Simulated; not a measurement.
**NH2O (doublet): wave-function methods side by side at distance N1–O2 = 1.869 Å, cc-pVDZ**

How much of the correlation energy of NH2O (doublet) does each wave-function method recover here?

Program: an electronic-structure code, Gaussian basis. Level of theory: cc-pVDZ, core rule «outside noble gas», up to 2 orbitals frozen. These are calculated values, not measurements.

To be run: UHF; CCSD(T) on ROHF; CCSD(T) on UHF; BCCD(T) on ROHF; CISD; CCSDT(Q) on ROHF; CCSDT(Q) on UHF; CASSCF and MRCISD+Q, 3 electrons in 3 orbitals; CASSCF and NEVPT2, 3 electrons in 3 orbitals; CASSCF and MRCISD+Q, 13 electrons in 10 orbitals; CASSCF and NEVPT2, 13 electrons in 10 orbitals.

32 further runs of the same task are left out: 3 for a known fault of the program, 1 for a mislabelled method, 22 that didn't finish, 6 set aside as unsound or not needed.

## Step 1: What is computed

The geometry derives from a PBE0/def2-TZVP stationary point (not a proven minimum). One bond is set to the value named and the two fragments are kept rigid.

4 atoms, charge 0, spin multiplicity 2.

Atoms are counted from 1 here; the program's logs count them from 0.

Bond lengths: N1–H3 1.026 Å, O2–H4 0.964 Å.

In the tables R marks a restricted open-shell determinant and U an unrestricted one; 'valence' is the active space of 13 electrons in 10 orbitals; 'pair' is the active space of 3 electrons in 3 orbitals; energies count from the table's Hartree-Fock row.

## Step 2: UHF

Contents of in.yaml:

```yaml
crystal:
  periodic: [false, false, false]
  atoms:
    - {symbol: N, position_ang: [0.000000, -0.242228, 0.963926]}
    - {symbol: O, position_ang: [0.000000, 0.209145, -0.849750]}
    - {symbol: H, position_ang: [0.000000, 0.686007, 1.400914]}
    - {symbol: H, position_ang: [0.000000, -0.639753, -1.307585]}
basis:
  gaussian: {orbitals: cc-pVDZ}
magnetization: {spin_polarized: true, initial_magnetization: 1}
hamiltonian: {xc: hf}
output: {orbitals: {seedname: orbitals}}
```

On the command line:

```bash
$ dft run in.yaml --threads 1 --pin off --events-out ev --progress --plain --max-ram 2393MiB
```

The log of the run:

```text
Functional definition: HF
  name "HF"
  cite "Fock, Z. Phys. 61, 126 (1930) doi:10.1007/BF01340294"
  parent pbe
  exchange = exact_x
  correlation = 0
354 factors; integrals over basis functions are off by at most 1.4e-3 eV
mean field evaluation 1: about -3543.5049 eV, gradient 2.1e1 eV
mean field evaluation 2: about -3543.5533 eV, gradient 2.1e1 eV
mean field evaluation 4: about -3545.6379 eV, gradient 3.0e0 eV
mean field evaluation 8: about -3545.8206 eV, gradient 9.3e-1 eV
mean field evaluation 16: about -3547.1261 eV, gradient 3.5e-3 eV
mean field evaluation 32: about -3538.4246 eV, gradient 2.2e1 eV
mean field evaluation 64: about -3546.4617 eV, gradient 7.1e-1 eV
mean field evaluation 96: about -3545.7923 eV, gradient 1.3e-3 eV
mean field -3547.12609985 eV, -130.3544798412 hartree, gradient 7.8e-5 eV, S^2 1.488819; 6 other end points of the search recorded, 0 dependent functions left out
reference -3547.12609985 eV, -130.3544798412 hartree; 9, 8 occupied and 29, 30 virtual orbitals, 354 factors
Total energy: -3547.12609985 eV, -130.3544798412 hartree
```

Wall time 0.36 s (1 thread of Intel Xeon 6975P-C, shared host).

From the report: ⟨S²⟩ of the determinant 1.489 (pure doublet: 0.75). The determinant is far from a pure spin state, so its energy mixes those of several spin states (harmless only where they are near-degenerate, as at dissociation).

## Step 3: CCSD(T) on ROHF

Edit in.yaml of step 2 so:

```diff
@@ -9,4 +9,4 @@
   gaussian: {orbitals: cc-pVDZ}
-magnetization: {spin_polarized: true, initial_magnetization: 1}
-hamiltonian: {xc: hf}
-output: {orbitals: {seedname: orbitals}}
+magnetization: {spin_polarized: false, initial_magnetization: 1}
+correlation: {method: ccsd_t, electrons: outside_noble_gas}
+output: {forces: true}
```

The command is unchanged.

The log of the run, cut to the lines that bear on the results:

```text
Functional definition: HF
  name "HF"
  cite "Fock, Z. Phys. 61, 126 (1930) doi:10.1007/BF01340294"
  parent pbe
[...]
354 factors; integrals over basis functions are off by at most 1.4e-3 eV
[...]
mean field -3545.68297754 eV, -130.3014460743 hartree, gradient 1.7e-6 eV, S^2 0.750000; 7 other end points of the search recorded, 0 dependent functions left out
[...]
determinant -3545.68297754 eV, -130.3014460743 hartree, with singles and doubles -3556.02864417 eV, -130.6816423106 hartree
determinant -3544.60101861 eV, -130.2616848171 hartree, with singles and doubles -3553.67416417 eV, -130.5951167665 hartree
determinant -3544.08576724 eV, -130.2427496785 hartree, with singles and doubles -3555.22529470 eV, -130.6521197621 hartree
determinant -3544.03674986 eV, -130.2409483229 hartree, with singles and doubles -3553.22966182 eV, -130.5787816065 hartree
[...]
2 core orbitals not correlated: weight in the atoms' cores, before any rotation towards them, 1.000 or more for the frozen orbitals, at most 0.000 for the correlated occupied ones
reference -3545.68297754 eV, -130.3014460743 hartree; 7, 6 occupied and 29, 30 virtual orbitals, 354 factors
second order -9.52207706 eV of doubles, -0.08379405 eV of singles
cycle   1  -10.35211185 eV  change    1.1e-6 eV  update   5.8e-6
[...]
cycle   4  -10.35211233 eV  change   -2.9e-7 eV  update   9.8e-7
perturbative correction -0.40014601 eV, -0.0147050946 hartree
[...]
Total energy: -3556.43523588 eV, -130.6965842802 hartree
Atom 0 at     0.000000    -0.242228     0.963926 Å, force     0.000000    -1.298064    -3.308377 eV/Å
Atom 1 at     0.000000     0.209145    -0.849750 Å, force    -0.000000     1.012885     3.190582 eV/Å
Atom 2 at     0.000000     0.686007     1.400914 Å, force    -0.000000     1.237228    -0.397596 eV/Å
Atom 3 at     0.000000    -0.639753    -1.307585 Å, force    -0.000000    -0.952049     0.515390 eV/Å
Dipole moment:    -0.000000    -0.018331     0.068022 e Å
```

Run time: 4.8 s. Hardware: 1 thread of Intel Xeon 6975P-C, shared host.

From the report: correlation -10.7523 eV; T1 0.035; largest double amplitude 0.20.

## Step 4: CCSD(T) on UHF

Edit in.yaml of step 3 so:

```diff
@@ -9,3 +9,3 @@
   gaussian: {orbitals: cc-pVDZ}
-magnetization: {spin_polarized: false, initial_magnetization: 1}
+magnetization: {spin_polarized: true, initial_magnetization: 1}
 correlation: {method: ccsd_t, electrons: outside_noble_gas}
```

Same command.

The log of the run, cut to the lines that bear on the results:

```text
Functional definition: HF
  name "HF"
  cite "Fock, Z. Phys. 61, 126 (1930) doi:10.1007/BF01340294"
  parent pbe
[...]
354 factors; integrals over basis functions are off by at most 1.4e-3 eV
[...]
mean field -3547.12609985 eV, -130.3544798412 hartree, gradient 2.9e-6 eV, S^2 1.488820; 18 other end points of the search recorded, 0 dependent functions left out
determinant -3547.12609985 eV, -130.3544798412 hartree, with singles and doubles -3555.96094215 eV, -130.6791543072 hartree
determinant -3546.47781207 eV, -130.3306557047 hartree, with singles and doubles -3555.78234728 eV, -130.6725910668 hartree
determinant -3545.63204093 eV, -130.2995741885 hartree, with singles and doubles -3553.80087105 eV, -130.5997731584 hartree
determinant -3544.95186235 eV, -130.2745780867 hartree, with singles and doubles -3553.40752052 eV, -130.5853177928 hartree
[...]
2 core orbitals not correlated: weight in the atoms' cores, before any rotation towards them, 1.000 or more for the frozen orbitals, at most 0.000 for the correlated occupied ones
reference -3547.12609985 eV, -130.3544798412 hartree; 7, 6 occupied and 29, 30 virtual orbitals, 354 factors
second order -7.49421308 eV of doubles, -0.00000000 eV of singles
cycle   1  -8.91525814 eV  change    4.2e-7 eV  update   4.2e-6
[...]
cycle   5  -8.91525006 eV  change    3.0e-7 eV  update   3.9e-7
perturbative correction -0.31296930 eV, -0.0115014096 hartree
[...]
Total energy: -3556.35431921 eV, -130.6936106475 hartree
Atom 0 at     0.000000    -0.242228     0.963926 Å, force    -0.000000    -1.233673    -3.647969 eV/Å
Atom 1 at     0.000000     0.209145    -0.849750 Å, force    -0.000000     0.951519     3.535851 eV/Å
Atom 2 at     0.000000     0.686007     1.400914 Å, force    -0.000000     1.230878    -0.440689 eV/Å
Atom 3 at     0.000000    -0.639753    -1.307585 Å, force     0.000000    -0.948724     0.552807 eV/Å
Dipole moment:    -0.000000    -0.018502     0.069644 e Å
```

Wall time 6 s (1 thread of Intel Xeon 6975P-C, shared host).

From the report: ⟨S²⟩ of the determinant 1.489 (pure doublet: 0.75); correlation -9.2282 eV; T1 0.067; largest double amplitude 0.10. The determinant is far from a pure spin state, so its energy mixes those of several spin states (harmless only where they are near-degenerate, as at dissociation).

## Step 5: BCCD(T) on ROHF

Edit in.yaml of step 4 so:

```diff
@@ -9,4 +9,3 @@
   gaussian: {orbitals: cc-pVDZ}
-magnetization: {spin_polarized: true, initial_magnetization: 1}
-correlation: {method: ccsd_t, electrons: outside_noble_gas}
-output: {forces: true}
+magnetization: {spin_polarized: false, initial_magnetization: 1}
+correlation: {method: bccd_t, electrons: outside_noble_gas}
```

Launched as before.

The log of the run, cut to the lines that bear on the results:

```text
Functional definition: HF
  name "HF"
  cite "Fock, Z. Phys. 61, 126 (1930) doi:10.1007/BF01340294"
  parent pbe
[...]
354 factors; integrals over basis functions are off by at most 1.4e-3 eV
[...]
mean field -3545.68297754 eV, -130.3014460743 hartree, gradient 1.7e-6 eV, S^2 0.750000; 7 other end points of the search recorded, 0 dependent functions left out
[...]
determinant -3545.68297754 eV, -130.3014460743 hartree, with singles and doubles -3556.02864417 eV, -130.6816423106 hartree
determinant -3544.60101861 eV, -130.2616848171 hartree, with singles and doubles -3553.67416417 eV, -130.5951167665 hartree
determinant -3544.08576724 eV, -130.2427496785 hartree, with singles and doubles -3555.22529470 eV, -130.6521197621 hartree
determinant -3544.03674986 eV, -130.2409483229 hartree, with singles and doubles -3553.22966182 eV, -130.5787816065 hartree
[...]
determinant -3545.35707173 eV, -130.2894692566 hartree, with singles and doubles -3556.02317285 eV, -130.6814412430 hartree
determinant -3545.35707173 eV, -130.2894692566 hartree, with singles and doubles -3556.02646213 eV, -130.6815621221 hartree
determinant -3545.68297754 eV, -130.3014460743 hartree, with singles and doubles -3556.03509052 eV, -130.6818792096 hartree
unrestricted determinant -3547.12609985 eV, -130.3544798412 hartree, S^2 1.4888
2 core orbitals not correlated: weight in the atoms' cores, before any rotation towards them, 1.000 or more for the frozen orbitals, at most 0.000 for the correlated occupied ones
reference -3545.68297754 eV, -130.3014460743 hartree; 7, 6 occupied and 29, 30 virtual orbitals, 354 factors
second order -9.52207706 eV of doubles, -0.08379405 eV of singles
cycle   1  -10.28650150 eV  change    6.6e-2 eV  update   2.8e-2
[...]
cycle  14  -10.31802284 eV  change   -6.6e-6 eV  update   1.4e-5
perturbative correction -0.41750175 eV, -0.0153429065 hartree
Total energy: -3556.41850213 eV, -130.6959693263 hartree
```

Run time: 3.9 s. Hardware: 1 thread of Intel Xeon 6975P-C, shared host.

From the report: correlation -10.7355 eV; largest double amplitude 0.18.

## Step 6: CISD

Edit in.yaml of step 5 so:

```diff
@@ -10,2 +10,2 @@
 magnetization: {spin_polarized: false, initial_magnetization: 1}
-correlation: {method: bccd_t, electrons: outside_noble_gas}
+correlation: {active_space: {ras: {orbitals: [6, 1, 29], electrons: 13, max_holes: 2, max_particles: 2}, fixed_orbitals: true}}
```

The command is unchanged.

The log of the run:

```text
Functional definition: HF
  name "HF"
  cite "Fock, Z. Phys. 61, 126 (1930) doi:10.1007/BF01340294"
  parent pbe
  exchange = exact_x
  correlation = 0
354 factors; integrals over basis functions are off by at most 1.4e-3 eV
mean field evaluation 1: about -3543.4211 eV, gradient 3.0e1 eV
mean field evaluation 2: about -3543.4683 eV, gradient 3.0e1 eV
mean field evaluation 4: about -3545.4522 eV, gradient 6.9e0 eV
mean field evaluation 8: about -3545.6747 eV, gradient 1.0e0 eV
mean field evaluation 16: about -3545.6830 eV, gradient 1.7e-6 eV
mean field evaluation 32: about -3544.1135 eV, gradient 6.9e-1 eV
mean field evaluation 64: about -3543.2432 eV, gradient 1.0e0 eV
mean field -3545.68297754 eV, -130.3014460743 hartree, gradient 1.7e-6 eV, S^2 0.750000; 6 other end points of the search recorded, 0 dependent functions left out
reference -3545.68297754 eV, -130.3014460743 hartree; 9, 8 occupied and 29, 30 virtual orbitals, 354 factors
state -3555.08336423 eV, -130.6469039135 hartree
Total energy: -3555.08336423 eV, -130.6469039135 hartree
```

It took 3 s on 1 thread of Intel Xeon 6975P-C, shared host.

From the report: 41,743 determinants.

## Step 7: CCSDT(Q) on ROHF

Edit in.yaml of step 6 so:

```diff
@@ -10,2 +10,2 @@
 magnetization: {spin_polarized: false, initial_magnetization: 1}
-correlation: {active_space: {ras: {orbitals: [6, 1, 29], electrons: 13, max_holes: 2, max_particles: 2}, fixed_orbitals: true}}
+correlation: {method: ccsdt_q, electrons: outside_noble_gas}
```

Launched as before.

The log of the run, cut to the lines that bear on the results:

```text
Functional definition: HF
  name "HF"
  cite "Fock, Z. Phys. 61, 126 (1930) doi:10.1007/BF01340294"
  parent pbe
[...]
666 factors; integrals over basis functions are off by at most 1.7e-7 eV
[...]
mean field -3545.68303697 eV, -130.3014482583 hartree, gradient 1.7e-6 eV, S^2 0.750000; 7 other end points of the search recorded, 0 dependent functions left out
[...]
determinant -3545.68303697 eV, -130.3014482583 hartree, with singles and doubles -3556.02870228 eV, -130.6816444458 hartree
determinant -3544.60109435 eV, -130.2616876006 hartree, with singles and doubles -3553.67423684 eV, -130.5951194369 hartree
determinant -3544.08583711 eV, -130.2427522462 hartree, with singles and doubles -3555.22535142 eV, -130.6521218463 hartree
determinant -3544.03682499 eV, -130.2409510841 hartree, with singles and doubles -3553.22973327 eV, -130.5787842321 hartree
[...]
determinant -3545.35712763 eV, -130.2894713112 hartree, with singles and doubles -3556.02323248 eV, -130.6814434347 hartree
determinant -3545.35712763 eV, -130.2894713112 hartree, with singles and doubles -3556.02652163 eV, -130.6815643086 hartree
determinant -3545.68303697 eV, -130.3014482583 hartree, with singles and doubles -3556.03514851 eV, -130.6818813406 hartree
unrestricted determinant -3547.12616753 eV, -130.3544823281 hartree, S^2 1.4888
2 core orbitals not correlated: weight in the atoms' cores, before any rotation towards them, 1.000 or more for the frozen orbitals, at most 0.000 for the correlated occupied ones
reference -3545.68303697 eV, -130.3014482583 hartree; 7, 6 occupied and 29, 30 virtual orbitals, 666 factors
second order -9.52211059 eV of doubles, -0.08379391 eV of singles
cycle   1  -9.74617753 eV  change   -1.4e-1 eV  update   1.1e-1
[...]
cycle  27  -10.80076063 eV  change   -6.4e-7 eV  update   1.4e-6
perturbative correction -0.05497981 eV, -0.0020204708 hartree
Total energy: -3556.53877741 eV, -130.7003893613 hartree
```

Run time: 30 s. Hardware: 1 thread of Intel Xeon 6975P-C, shared host; peak memory 0.55 GiB.

From the report: correlation -10.8557 eV; T1 0.038; largest double amplitude 0.24.

## Step 8: CCSDT(Q) on UHF

Edit in.yaml of step 7 so:

```diff
@@ -9,3 +9,3 @@
   gaussian: {orbitals: cc-pVDZ}
-magnetization: {spin_polarized: false, initial_magnetization: 1}
+magnetization: {spin_polarized: true, initial_magnetization: 1}
 correlation: {method: ccsdt_q, electrons: outside_noble_gas}
```

Same command.

The log of the run, cut to the lines that bear on the results:

```text
Functional definition: HF
  name "HF"
  cite "Fock, Z. Phys. 61, 126 (1930) doi:10.1007/BF01340294"
  parent pbe
[...]
666 factors; integrals over basis functions are off by at most 1.7e-7 eV
[...]
mean field -3547.12616753 eV, -130.3544823281 hartree, gradient 2.9e-6 eV, S^2 1.488822; 17 other end points of the search recorded, 0 dependent functions left out
determinant -3547.12616753 eV, -130.3544823281 hartree, with singles and doubles -3555.96100140 eV, -130.6791564844 hartree
determinant -3546.47788636 eV, -130.3306584349 hartree, with singles and doubles -3555.78240726 eV, -130.6725932711 hartree
determinant -3545.63211658 eV, -130.2995769686 hartree, with singles and doubles -3553.80094100 eV, -130.5997757290 hartree
determinant -3544.95194580 eV, -130.2745811533 hartree, with singles and doubles -3553.40759713 eV, -130.5853206082 hartree
[...]
determinant -3547.12616753 eV, -130.3544823281 hartree, with singles and doubles -3556.04141825 eV, -130.6821117493 hartree
determinant -3546.47788636 eV, -130.3306584349 hartree, with singles and doubles -3555.90777930 eV, -130.6772006085 hartree
determinant -3545.79240398 eV, -130.3054674220 hartree, with singles and doubles -3556.01775446 eV, -130.6812421208 hartree
2 core orbitals not correlated: weight in the atoms' cores, before any rotation towards them, 1.000 or more for the frozen orbitals, at most 0.000 for the correlated occupied ones
reference -3547.12616753 eV, -130.3544823281 hartree; 7, 6 occupied and 29, 30 virtual orbitals, 666 factors
second order -7.49422902 eV of doubles, -0.00000000 eV of singles
cycle   1  -8.10654635 eV  change   -6.1e-1 eV  update   8.3e-2
[...]
cycle  37  -9.36496036 eV  change   -1.0e-6 eV  update   2.4e-7
perturbative correction -0.05852498 eV, -0.0021507535 hartree
Total energy: -3556.54965287 eV, -130.7007890270 hartree
```

Wall time 28 s (1 thread of Intel Xeon 6975P-C, shared host); peak memory 0.41 GiB.

From the report: ⟨S²⟩ of the determinant 1.489 (pure doublet: 0.75); correlation -9.4235 eV; T1 0.088; largest double amplitude 0.16. The determinant is far from a pure spin state, so its energy mixes those of several spin states (harmless only where they are near-degenerate, as at dissociation).

## Step 9: CASSCF and MRCISD+Q, 3 electrons in 3 orbitals

Edit in.yaml of step 8 so:

```diff
@@ -9,3 +9,3 @@
   gaussian: {orbitals: cc-pVDZ}
-magnetization: {spin_polarized: true, initial_magnetization: 1}
-correlation: {method: ccsdt_q, electrons: outside_noble_gas}
+magnetization: {spin_polarized: false, initial_magnetization: 1}
+correlation: {method: fic_mrcisd_q, electrons: outside_noble_gas, active_space: {window: {electrons: 3, orbitals: 3}}}
```

The command is unchanged.

The log of the run, cut to the lines that bear on the results:

```text
Functional definition: HF
  name "HF"
  cite "Fock, Z. Phys. 61, 126 (1930) doi:10.1007/BF01340294"
  parent pbe
[...]
354 factors; integrals over basis functions are off by at most 1.4e-3 eV
[...]
mean field -3545.68297754 eV, -130.3014460743 hartree, gradient 1.7e-6 eV, S^2 0.750000; 6 other end points of the search recorded, 0 dependent functions left out
reference -3545.68297754 eV, -130.3014460743 hartree; 9, 8 occupied and 29, 30 virtual orbitals, 354 factors
state -3547.75441538 eV, -130.3775700109 hartree
contracted CI cycle   1: correlation 0.00000000 eV, 0.0000000000 hartree, residual 2.98e1 eV
contracted CI cycle   2: correlation -7.74888071 eV, -0.2847661139 hartree, residual 3.96e0 eV
contracted CI cycle   3: correlation -7.92433348 eV, -0.2912138839 hartree, residual 1.03e0 eV
contracted CI cycle   4: correlation -7.93829807 eV, -0.2917270734 hartree, residual 3.19e-1 eV
contracted CI cycle   5: correlation -7.93998651 eV, -0.2917891222 hartree, residual 1.54e-1 eV
contracted CI cycle   6: correlation -7.94040429 eV, -0.2918044755 hartree, residual 7.42e-2 eV
contracted CI cycle   7: correlation -7.94049209 eV, -0.2918077021 hartree, residual 2.56e-2 eV
contracted CI cycle   8: correlation -7.94050074 eV, -0.2918080201 hartree, residual 8.20e-3 eV
contracted CI cycle   9: correlation -7.94050168 eV, -0.2918080546 hartree, residual 2.91e-3 eV
contracted CI cycle  10: correlation -7.94050182 eV, -0.2918080596 hartree, residual 1.18e-3 eV
state -3547.75441538 eV, -130.3775700109 hartree; corrected -3556.38055569 eV, -130.6945748202 hartree
Total energy: -3556.38055569 eV, -130.6945748202 hartree
```

Wall time 0.75 s (1 thread of Intel Xeon 6975P-C, shared host).

From the report: 5 determinants; active occupations 1.76, 1.00, 0.24.

## Step 10: CASSCF and NEVPT2, 3 electrons in 3 orbitals

Edit in.yaml of step 9 so:

```diff
@@ -10,2 +10,2 @@
 magnetization: {spin_polarized: false, initial_magnetization: 1}
-correlation: {method: fic_mrcisd_q, electrons: outside_noble_gas, active_space: {window: {electrons: 3, orbitals: 3}}}
+correlation: {method: sc_nevpt2, electrons: outside_noble_gas, active_space: {window: {electrons: 3, orbitals: 3}}}
```

Launched as before.

The log of the run:

```text
Functional definition: HF
  name "HF"
  cite "Fock, Z. Phys. 61, 126 (1930) doi:10.1007/BF01340294"
  parent pbe
  exchange = exact_x
  correlation = 0
354 factors; integrals over basis functions are off by at most 1.4e-3 eV
mean field evaluation 1: about -3543.4211 eV, gradient 3.0e1 eV
mean field evaluation 2: about -3543.4683 eV, gradient 3.0e1 eV
mean field evaluation 4: about -3545.4522 eV, gradient 6.9e0 eV
mean field evaluation 8: about -3545.6747 eV, gradient 1.0e0 eV
mean field evaluation 16: about -3545.6830 eV, gradient 1.7e-6 eV
mean field evaluation 32: about -3544.1135 eV, gradient 6.9e-1 eV
mean field evaluation 64: about -3543.2432 eV, gradient 1.0e0 eV
mean field -3545.68297754 eV, -130.3014460743 hartree, gradient 1.7e-6 eV, S^2 0.750000; 6 other end points of the search recorded, 0 dependent functions left out
reference -3545.68297754 eV, -130.3014460743 hartree; 9, 8 occupied and 29, 30 virtual orbitals, 354 factors
state -3547.75441538 eV, -130.3775700109 hartree
state -3547.75441538 eV, -130.3775700109 hartree; corrected -3555.49868733 eV, -130.6621667557 hartree
Total energy: -3555.49868733 eV, -130.6621667557 hartree
```

Wall time 0.45 s (1 thread of Intel Xeon 6975P-C, shared host).

From the report: 5 determinants; active occupations 1.76, 1.00, 0.24.

(Part 1 of 2 ends here.)
